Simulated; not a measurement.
With DFT-HSE06 with PAW potentials, BAs in the zinc blende structure (F-43m) relaxes to a = 4.771 Å. B has 4 nearest neighbours from 2.07 Å (tetrahedral); As has 4 nearest neighbours from 2.07 Å (tetrahedral).

The Kohn–Sham gap is 1.82 eV (indirect). The valence maximum lies at Γ and the conduction minimum on the Γ–X line, 80 % of the way from Γ (6 equivalent valleys). Gap from HSE06 with spin–orbit coupling: 1.75 eV (at the special points and the edges found without it).

The bulk modulus is 1460 kbar. Bader charges are B +0.20, As -0.20 e.

Measured, for comparison: gap (eV) 1.82 [indirect, absorption edge; room temperature; sources disagree; as given in Joon Sang Kang, Man Li, Huan Wu et al., Applied Physics Letters (2019), arXiv:1911.11281] against 1.82 (1.75 with spin–orbit coupling); a (Å) 4.777 [room temperature; as given in M J Lucero, T M Henderson, G E Scuseria, Journal of Physics Condensed Matter (2012), arXiv:1111.4515] against 4.771; B₀ (GPa) 142 [temperature not stated; as given in PMC11618452 (zinc blende boron arsenide), quoting Tian et al.] against 146. The calculation is for a static lattice.

Symmetry was held in the HSE06 relaxation. The hybrid was solved on a coarse mesh, the path and, where they were found, the r²SCAN edge points; its band edges are the extreme levels among these. Spin–orbit coupling is left out wherever it is not named.

Potentials: the earlier of the program's two PAW sets. The files were generated under PBE; for other functionals the program regenerates the frozen cores, and for LDA and PBEsol the local potential too.
